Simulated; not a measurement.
**PO2 radical: one molecule under many settings**

How do the results and run time of PO2 radical respond when the settings are drawn wide?

Program: an electronic-structure code, Gaussian basis. Level of theory: the settings change from run to run. These are calculated values, not measurements.

## 1. The geometry

The geometry comes from an earlier relaxation with PBE0-D4 in a triple-zeta def2 set; it is a stationary point.

3 atoms, charge 0, spin multiplicity 2.

Atoms are counted from 1 here; the program's logs count them from 0.

Bond lengths: O1–P2 1.465 Å, P2–O3 1.465 Å. Angles: O1–P2–O3 134.7°.

## 2. r2SCAN0/x2c-TZVPPall

Options: a grid of angular degree 11, D3(BJ) with three-body dispersion, high accuracy.

Input file in.yaml:

```yaml
crystal:
  periodic: [false, false, false]
  atoms:
    - {symbol: O, position_ang: [0.300358, 1.295601, 0.308249]}
    - {symbol: P, position_ang: [-0.328472, 0.062559, -0.172506]}
    - {symbol: O, position_ang: [0.028114, -1.358160, -0.135743]}
basis:
  gaussian: {orbitals: x2c-TZVPPall, final_grid: {core_spheres: 5, valence_spheres: 4, degree: 11}}
magnetization: {spin_polarized: true, initial_magnetization: 1}
hamiltonian: {xc: {name: r2SCAN0}, dispersion: d3bjatm}
accuracy: high
output: {forces: true}
```

Launch:

```
> dft run in.yaml --threads 4 --pin off --events-out ev --progress --plain --max-ram 10444MiB
```

Standard output:

```text
Functional definition: r2SCAN0
  name "r2SCAN0"
  cite "Bursch, Neugebauer, Ehlert & Grimme, J. Chem. Phys. 156, 134105 (2022) doi:10.1063/5.0086040"
  cite "Furness, Kaplan, Ning, Perdew & Sun, J. Phys. Chem. Lett. 11, 8208 (2020) doi:10.1021/acs.jpclett.0c02405"
  cite "Furness, Kaplan, Ning, Perdew & Sun, J. Phys. Chem. Lett. 11, 9248 (2020) doi:10.1021/acs.jpclett.0c03077"
  parent r2scan
  parameter a = 0.25
  parameter k0 = 0.174
  parameter k1 = 0.065
  parameter a1 = 4.9479
  exchange = (1 - a)*r2scan_x(k0 = k0, k1 = k1, a1 = a1) + a*exact_x
  correlation = r2scan_c
1581 factors; integrals over basis functions are off by at most 3.8e-9 eV
mean field evaluation 1: about -13398.2317 eV, gradient 4.8e1 eV
mean field evaluation 2: about -13376.1816 eV, gradient 9.0e1 eV
mean field evaluation 4: about -13406.0557 eV, gradient 1.6e0 eV
mean field evaluation 8: about -13406.2879 eV, gradient 2.9e-1 eV
mean field evaluation 16: about -13406.2883 eV, gradient 7.9e-4 eV
mean field -13406.28825599 eV, -492.6720062990 hartree, gradient 4.0e-8 eV, S^2 0.759970; 0 other end points of the search recorded, 0 dependent functions left out
the calculation of the forces begins
reference -13406.28825708 eV, -492.6720063391 hartree; 16, 15 occupied and 88, 89 virtual orbitals, 1581 factors
Total energy: -13406.29976092 eV, -492.6724290975 hartree
Relativity: scalar
Atom 0 at     0.300358     1.295601     0.308249 Å, force    -0.288580    -0.556440    -0.219578 eV/Å
Atom 1 at    -0.328472     0.062559    -0.172506 Å, force     0.454119    -0.086489     0.238493 eV/Å
Atom 2 at     0.028114    -1.358160    -0.135743 Å, force    -0.165539     0.642929    -0.018915 eV/Å
Dipole moment:    -0.279336     0.053201    -0.146701 e Å
```

Run time: 3.1 s. Hardware: 4 threads of AMD EPYC 7R43, shared host; peak memory 0.3 GiB.

Largest force 0.664 eV/Å, dipole 1.54 D, ⟨S²⟩ 0.760.

## 3. PBEsol/ANO-RCC-VTZP

Options: relativity set to scalar, high accuracy, the search for lower states set to off.

Input file in.yaml:

```yaml
crystal:
  periodic: [false, false, false]
  atoms:
    - {symbol: O, position_ang: [0.300358, 1.295601, 0.308249]}
    - {symbol: P, position_ang: [-0.328472, 0.062559, -0.172506]}
    - {symbol: O, position_ang: [0.028114, -1.358160, -0.135743]}
basis:
  gaussian: {orbitals: ANO-RCC-VTZP}
magnetization: {spin_polarized: true, initial_magnetization: 1}
hamiltonian: {xc: {name: PBEsol}, pseudopotentials: {relativity: scalar}}
accuracy: high
scf: {lower_state_search: off}
output: {forces: true}
```

Launched as before.

Standard output (excerpt; [...] marks lines left out):

```text
Functional definition: PBEsol
  name "PBEsol"
  cite "Perdew et al., Phys. Rev. Lett. 100, 136406 (2008) doi:10.1103/PhysRevLett.100.136406"
  cite "Perdew, Burke & Ernzerhof, Phys. Rev. Lett. 77, 3865 (1996) doi:10.1103/PhysRevLett.77.3865"
  parent pbesol
[...]
1619 factors; integrals over basis functions are off by at most 3.3e-9 eV
[...]
mean field -13372.81595990 eV, -491.4419221059 hartree, gradient 2.6e-8 eV, S^2 0.752387; 0 other end points of the search recorded, 0 dependent functions left out
[...]
reference -13372.81596411 eV, -491.4419222610 hartree; 16, 15 occupied and 78, 79 virtual orbitals, 1619 factors
Total energy: -13372.81596411 eV, -491.4419222610 hartree
Relativity: scalar
Atom 0 at     0.300358     1.295601     0.308249 Å, force     0.560310     1.127135     0.431535 eV/Å
Atom 1 at    -0.328472     0.062559    -0.172506 Å, force    -0.872316     0.166136    -0.458120 eV/Å
Atom 2 at     0.028114    -1.358160    -0.135743 Å, force     0.312006    -1.293271     0.026585 eV/Å
Dipole moment:    -0.235325     0.044818    -0.123587 e Å
Checks for a lower state left out: stability, starts, cluster_reference, orbital_swaps, neighbouring_geometries, increment
```

Wall time 19 s (4 threads of AMD EPYC 7R43, shared host).

Largest force 1.331 eV/Å, dipole 1.29 D, ⟨S²⟩ 0.752.

## 4. PBEsol/pcseg-2

Options: charge +1, multiplicity 1, a grid of angular degree 11.

Input file in.yaml:

```yaml
crystal:
  periodic: [false, false, false]
  atoms:
    - {symbol: O, position_ang: [0.300358, 1.295601, 0.308249]}
    - {symbol: P, position_ang: [-0.328472, 0.062559, -0.172506]}
    - {symbol: O, position_ang: [0.028114, -1.358160, -0.135743]}
basis:
  gaussian: {orbitals: pcseg-2, final_grid: {core_spheres: 5, valence_spheres: 4, degree: 11}}
total_charge: 1
hamiltonian: {xc: {name: PBEsol}}
output: {forces: true}
```

The command is unchanged.

Standard output (excerpt; [...] marks lines left out):

```text
Functional definition: PBEsol
  name "PBEsol"
  cite "Perdew et al., Phys. Rev. Lett. 100, 136406 (2008) doi:10.1103/PhysRevLett.100.136406"
  cite "Perdew, Burke & Ernzerhof, Phys. Rev. Lett. 77, 3865 (1996) doi:10.1103/PhysRevLett.77.3865"
  parent pbesol
[...]
572 factors; their error is unknown
[...]
mean field -13336.29078879 eV, -490.0996468256 hartree, gradient 1.7e-5 eV, S^2 0.000000; 0 other end points of the search recorded, 0 dependent functions left out
[...]
reference -13336.29082521 eV, -490.0996481639 hartree; 15, 15 occupied and 79, 79 virtual orbitals, 572 factors
Total energy: -13336.29082521 eV, -490.0996481639 hartree
Atom 0 at     0.300358     1.295601     0.308249 Å, force    -1.156235     0.665825    -0.557651 eV/Å
Atom 1 at    -0.328472     0.062559    -0.172506 Å, force     2.402148    -0.457498     1.261554 eV/Å
Atom 2 at     0.028114    -1.358160    -0.135743 Å, force    -1.245913    -0.208327    -0.703903 eV/Å
Dipole moment:    -0.375255     0.071469    -0.197075 e Å
```

It took 0.5 s on 4 threads of AMD EPYC 7R43, shared host.

Largest force 2.752 eV/Å.

## 5. wPBEh/x2c-TZVPPall

Set apart from the defaults: density fitting with cc-pVTZ-jkfit.

Input file in.yaml:

```yaml
crystal:
  periodic: [false, false, false]
  atoms:
    - {symbol: O, position_ang: [0.300358, 1.295601, 0.308249]}
    - {symbol: P, position_ang: [-0.328472, 0.062559, -0.172506]}
    - {symbol: O, position_ang: [0.028114, -1.358160, -0.135743]}
basis:
  gaussian: {orbitals: x2c-TZVPPall, fitting: {mean_field: cc-pVTZ-jkfit}}
magnetization: {spin_polarized: true, initial_magnetization: 1}
hamiltonian: {xc: {name: wPBEh}}
```

The command is unchanged.

Standard output (excerpt; [...] marks lines left out):

```text
Functional definition: wPBEh
  name "wPBEh"
  cite "Heyd, Scuseria & Ernzerhof, J. Chem. Phys. 118, 8207 (2003) doi:10.1063/1.1564060"
  cite "Krukau, Vydrov, Izmaylov & Scuseria, J. Chem. Phys. 125, 224106 (2006) doi:10.1063/1.2404663"
  cite "Heyd & Scuseria, J. Chem. Phys. 120, 7274 (2004) doi:10.1063/1.1668634"
  cite "Ernzerhof & Perdew, J. Chem. Phys. 109, 3313 (1998) doi:10.1063/1.476928"
  cite "Perdew, Burke & Ernzerhof, Phys. Rev. Lett. 77, 3865 (1996) doi:10.1103/PhysRevLett.77.3865"
  parent pbe
[...]
279 factors; integrals over basis functions are off by at most 1.2e0 eV
279 factors; integrals over basis functions are off by at most 1.8e-7 eV
[...]
mean field -13402.86130672 eV, -492.5460682363 hartree, gradient 1.0e-5 eV, S^2 0.755968; 0 other end points of the search recorded, 0 dependent functions left out
reference -13402.86133050 eV, -492.5460691102 hartree; 16, 15 occupied and 88, 89 virtual orbitals, 279 factors
Total energy: -13402.86133050 eV, -492.5460691102 hartree
Relativity: scalar
```

Run time: 1.4 s. Hardware: 4 threads of AMD EPYC 7R43, shared host.

⟨S²⟩ 0.756.

## 6. revPBE/6-31++G**

Changes to in.yaml since step 5:

```diff
@@ -7,4 +7,4 @@
 basis:
-  gaussian: {orbitals: x2c-TZVPPall, fitting: {mean_field: cc-pVTZ-jkfit}}
+  gaussian: {orbitals: "6-31++G**"}
 magnetization: {spin_polarized: true, initial_magnetization: 1}
-hamiltonian: {xc: {name: wPBEh}}
+hamiltonian: {xc: {name: revPBE}}
```

The command is unchanged.

Standard output:

```text
Functional definition: revPBE
  name "revPBE"
  cite "Zhang & Yang, Phys. Rev. Lett. 80, 890 (1998) doi:10.1103/PhysRevLett.80.890"
  cite "Perdew, Burke & Ernzerhof, Phys. Rev. Lett. 77, 3865 (1996) doi:10.1103/PhysRevLett.77.3865"
  parameter kappa = 1.245
  parameter beta = 0.06672455060314922
  exchange = pbe_x(kappa = kappa, mu = beta*pi^2/3)
  correlation = pbe_c(beta = beta)
546 factors; their error is unknown
mean field evaluation 1: about -13366.6811 eV, gradient 5.8e1 eV
mean field evaluation 2: about -13292.8078 eV, gradient 1.4e2 eV
mean field evaluation 4: about -13378.8003 eV, gradient 5.1e0 eV
mean field evaluation 8: about -13378.9160 eV, gradient 1.1e-1 eV
mean field evaluation 16: about -13378.9160 eV, gradient 1.9e-5 eV
mean field -13378.91602418 eV, -491.6660953334 hartree, gradient 1.9e-5 eV, S^2 0.752433; 0 other end points of the search recorded, 0 dependent functions left out
reference -13378.91608795 eV, -491.6660976771 hartree; 16, 15 occupied and 45, 46 virtual orbitals, 546 factors
Total energy: -13378.91608795 eV, -491.6660976771 hartree
```

It took 0.65 s on 4 threads of AMD EPYC 7R43, shared host.

⟨S²⟩ 0.752.

## 7. rPW86-PBE/6-31G*

This run has a point charge of 2.00 e beside it, D3(BJ) dispersion.

Changes to in.yaml since step 6:

```diff
@@ -7,4 +7,4 @@
 basis:
-  gaussian: {orbitals: "6-31++G**"}
+  gaussian: {orbitals: "6-31G*", point_charges: [{charge: 2.00, position_ang: [3.805, -0.014, 0.638]}]}
 magnetization: {spin_polarized: true, initial_magnetization: 1}
-hamiltonian: {xc: {name: revPBE}}
+hamiltonian: {xc: {name: rPW86-PBE}, dispersion: d3bj}
```

The command is unchanged.

Standard output:

```text
Functional definition: rPW86-PBE
  name "rPW86-PBE"
  cite "Murray, Lee & Langreth, J. Chem. Theory Comput. 5, 2754 (2009) doi:10.1021/ct900365q"
  cite "Perdew, Burke & Ernzerhof, Phys. Rev. Lett. 77, 3865 (1996) doi:10.1103/PhysRevLett.77.3865"
  parent pbe
  exchange = rpw86_x
  correlation = pbe_c
476 factors; their error is unknown
mean field evaluation 1: about -13385.2406 eV, gradient 5.9e1 eV
mean field evaluation 2: about -13316.0160 eV, gradient 1.4e2 eV
mean field evaluation 4: about -13397.4942 eV, gradient 1.1e1 eV
mean field evaluation 8: about -13397.9874 eV, gradient 8.3e-2 eV
mean field evaluation 16: about -13397.9874 eV, gradient 2.1e-5 eV
mean field -13397.98742206 eV, -492.3669562787 hartree, gradient 2.1e-5 eV, S^2 0.752584; 0 other end points of the search recorded, 0 dependent functions left out
reference -13397.98748387 eV, -492.3669585500 hartree; 16, 15 occupied and 33, 34 virtual orbitals, 476 factors
Total energy: -13398.02679882 eV, -492.3684033481 hartree
```

Wall time 1.2 s (4 threads of AMD EPYC 7R43, shared host).

⟨S²⟩ 0.753.

## 8. PBEsol/cc-pVTZ

Set apart from the defaults: D4 dispersion.

Input file in.yaml:

```yaml
crystal:
  periodic: [false, false, false]
  atoms:
    - {symbol: O, position_ang: [0.300358, 1.295601, 0.308249]}
    - {symbol: P, position_ang: [-0.328472, 0.062559, -0.172506]}
    - {symbol: O, position_ang: [0.028114, -1.358160, -0.135743]}
basis:
  gaussian: {orbitals: cc-pVTZ}
magnetization: {spin_polarized: true, initial_magnetization: 1}
hamiltonian: {xc: {name: PBEsol}, dispersion: d4}
output: {forces: true}
```

Launched as before.

Standard output (excerpt; [...] marks lines left out):

```text
Functional definition: PBEsol
  name "PBEsol"
  cite "Perdew et al., Phys. Rev. Lett. 100, 136406 (2008) doi:10.1103/PhysRevLett.100.136406"
  cite "Perdew, Burke & Ernzerhof, Phys. Rev. Lett. 77, 3865 (1996) doi:10.1103/PhysRevLett.77.3865"
  parent pbesol
[...]
599 factors; their error is unknown
[...]
mean field -13347.12085871 eV, -490.4976445542 hartree, gradient 2.9e-5 eV, S^2 0.752247; 0 other end points of the search recorded, 0 dependent functions left out
[...]
reference -13347.12088067 eV, -490.4976453613 hartree; 16, 15 occupied and 78, 79 virtual orbitals, 599 factors
Total energy: -13347.13416149 eV, -490.4981334224 hartree
Atom 0 at     0.300358     1.295601     0.308249 Å, force     0.700529     1.368652     0.535016 eV/Å
Atom 1 at    -0.328472     0.062559    -0.172506 Å, force    -1.098775     0.209266    -0.577052 eV/Å
Atom 2 at     0.028114    -1.358160    -0.135743 Å, force     0.398246    -1.577918     0.042035 eV/Å
Dipole moment:    -0.225183     0.042887    -0.118261 e Å
```

Wall time 0.9 s (4 threads of AMD EPYC 7R43, shared host).

Largest force 1.628 eV/Å, dipole 1.24 D, ⟨S²⟩ 0.752.

## 9. B3LYP5/def2-mTZVP

Set apart from the defaults: charge +1, multiplicity 1.

Input file in.yaml:

```yaml
crystal:
  periodic: [false, false, false]
  atoms:
    - {symbol: O, position_ang: [0.300358, 1.295601, 0.308249]}
    - {symbol: P, position_ang: [-0.328472, 0.062559, -0.172506]}
    - {symbol: O, position_ang: [0.028114, -1.358160, -0.135743]}
basis:
  gaussian: {orbitals: def2-mTZVP}
total_charge: 1
hamiltonian: {xc: {name: B3LYP5}}
```

Same command.

Standard output:

```text
Functional definition: B3LYP5
  name "B3LYP5"
  cite "Stephens, Devlin, Chabalowski & Frisch, J. Phys. Chem. 98, 11623 (1994) doi:10.1021/j100096a001"
  cite "Becke, Phys. Rev. A 38, 3098 (1988) doi:10.1103/PhysRevA.38.3098"
  cite "Lee, Yang & Parr, Phys. Rev. B 37, 785 (1988) doi:10.1103/PhysRevB.37.785"
  cite "Vosko, Wilk & Nusair, Can. J. Phys. 58, 1200 (1980) doi:10.1139/p80-159"
  parameter a0 = 0.2
  parameter ax = 0.72
  parameter ac = 0.81
  exchange = (1 - a0 - ax)*slater_x + ax*b88_x + a0*exact_x
  correlation = (1 - ac)*vwn5_c + ac*lyp_c
528 factors; their error is unknown
mean field evaluation 1: about -13342.6707 eV, gradient 1.2e2 eV
mean field evaluation 2: about -13231.4330 eV, gradient 2.5e2 eV
mean field evaluation 4: about -13369.0718 eV, gradient 1.4e1 eV
mean field evaluation 8: about -13369.5700 eV, gradient 7.0e-2 eV
mean field -13369.57003254 eV, -491.3226364757 hartree, gradient 2.4e-5 eV, S^2 0.000000; 0 other end points of the search recorded, 0 dependent functions left out
reference -13369.57018305 eV, -491.3226420068 hartree; 15, 15 occupied and 55, 55 virtual orbitals, 528 factors
Total energy: -13369.57018305 eV, -491.3226420068 hartree
```

It took 0.5 s on 4 threads of AMD EPYC 7R43, shared host.

## 10. revPBE0/def2-TZVPP

Options: restricted open-shell orbitals, D3(BJ) dispersion, high accuracy.

Changes to in.yaml since step 9:

```diff
@@ -7,4 +7,5 @@
 basis:
-  gaussian: {orbitals: def2-mTZVP}
-total_charge: 1
-hamiltonian: {xc: {name: B3LYP5}}
+  gaussian: {orbitals: def2-TZVPP}
+magnetization: {spin_polarized: false, initial_magnetization: 1}
+hamiltonian: {xc: {name: revPBE0}, dispersion: d3bj}
+accuracy: high
```

The command is unchanged.

Standard output (excerpt; [...] marks lines left out):

```text
Functional definition: revPBE0
  name "revPBE0"
  cite "Zhang & Yang, Phys. Rev. Lett. 80, 890 (1998) doi:10.1103/PhysRevLett.80.890"
  cite "Adamo & Barone, J. Chem. Phys. 110, 6158 (1999) doi:10.1063/1.478522"
  cite "Perdew, Burke & Ernzerhof, Phys. Rev. Lett. 77, 3865 (1996) doi:10.1103/PhysRevLett.77.3865"
[...]
1589 factors; integrals over basis functions are off by at most 3.6e-9 eV
[...]
mean field -13380.71918804 eV, -491.7323603833 hartree, gradient 3.9e-9 eV, S^2 0.750000; 0 other end points of the search recorded, 0 dependent functions left out
reference -13380.71919020 eV, -491.7323604626 hartree; 16, 15 occupied and 88, 89 virtual orbitals, 1589 factors
Total energy: -13380.81032443 eV, -491.7357095837 hartree
```

It took 3.4 s on 4 threads of AMD EPYC 7R43, shared host; peak memory 0.36 GiB.

## 11. The runs in one table

| level | charge | multiplicity | geometry | functions | energy (eV) | time |
| --- | --- | --- | --- | --- | --- | --- |
| r2SCAN0/x2c-TZVPPall | 0 | 2 | relaxed | 104 | -13406.300 | 3.1 s |
| PBEsol/ANO-RCC-VTZP | 0 | 2 | relaxed | 94 | -13372.816 | 19 s |
| PBEsol/pcseg-2 | 1 | 1 | relaxed | 94 | -13336.291 | 0.5 s |
| wPBEh/x2c-TZVPPall | 0 | 2 | relaxed | 104 | -13402.861 | 1.4 s |
| revPBE/6-31++G** | 0 | 2 | relaxed | 61 | -13378.916 | 0.65 s |
| rPW86-PBE/6-31G* | 0 | 2 | relaxed, point charge | 49 | -13398.027 | 1.2 s |
| PBEsol/cc-pVTZ | 0 | 2 | relaxed | 94 | -13347.134 | 0.9 s |
| B3LYP5/def2-mTZVP | 1 | 1 | relaxed | 70 | -13369.570 | 0.5 s |
| revPBE0/def2-TZVPP | 0 | 2 | relaxed | 104 | -13380.810 | 3.4 s |

## 12. Outcome

| quantity | value |
| --- | --- |
| runs | 9 |
| quickest | PBEsol/pcseg-2, 0.5 s |
| slowest | PBEsol/ANO-RCC-VTZP, 19 s |
| spread of total energies, same state and geometry | 59.2 eV |
| dipole, same state and geometry | 1.24 to 1.54 D |

What this shows: Run time spans a factor of 37, from PBEsol/pcseg-2 to PBEsol/ANO-RCC-VTZP. The jobs differ in tasks and options as well as level. Total energies at one charge and spin differ by 59 eV between levels, so only differences within one level mean anything. Some of these runs are scalar-relativistic and others not, which shifts the totals of all-electron atoms past neon by eV; core potentials, where a basis has them, take the core out of the total altogether. At the PBE0-D4/def2-TZVP geometry and in the same state, runs without warnings or point charges leave forces up to 1.63 eV/Å (PBEsol/cc-pVTZ). At that geometry and state the dipole changes by 24 % between the lowest and highest value.
